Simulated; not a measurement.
In DFT-LDA with PAW potentials, InSb in the zinc blende structure (F-43m) relaxes to a = 6.450 Å. In has 4 nearest neighbours from 2.79 Å (tetrahedral); Sb has 4 nearest neighbours from 2.79 Å (tetrahedral). Against the elements it lies at -0.087 eV/atom, with no fitted shifts.

Electronic character: no gap, with almost no states at the Fermi level (zero-gap or semimetallic).

An equation-of-state fit gives a bulk modulus of 46.4 GPa. The relaxed-ion elastic constants in GPa are C11 = 66.0, C12 = 36.6, C44 = 29.1. The elastic constants imply a Debye temperature near 200 K. The highest mode at Γ lies at 178 cm^-1.

Measured, for comparison: gap (eV) 0.26 [E0, Γ; static lattice; as given in arXiv:2302.06325] against 0.00 (no spin–orbit coupling); a (Å) 6.468 [static lattice; 0 K; as given in Daniel Mejia-Rodriguez, S. B. Trickey, Physical review. B. (2018), arXiv:1807.09216] against 6.450; B₀ (GPa) 46.1 [static lattice; 0 K; as given in Daniel Mejia-Rodriguez, S. B. Trickey, Physical review. B. (2018), arXiv:1807.09216] against 46.4. The calculation is for a static lattice.

Symmetry was held in the LDA relaxation; of distortions, only those at the zone centre were tested. As this level gives no gap, shear constants depend on the k-mesh and smearing (Fermi–Dirac, 0.1 eV here). As this level gives no gap, phonon frequencies hold no LO–TO term and depend on the k-mesh and smearing (Fermi–Dirac, 0.1 eV here). The references are the lowest solids computed at this level, not always the standard phases. Spin–orbit coupling is left out wherever it is not named.

Potentials: the earlier of the program's two PAW sets. The files were generated under PBE; for other functionals the program regenerates the frozen cores, and for LDA and PBEsol the local potential too.
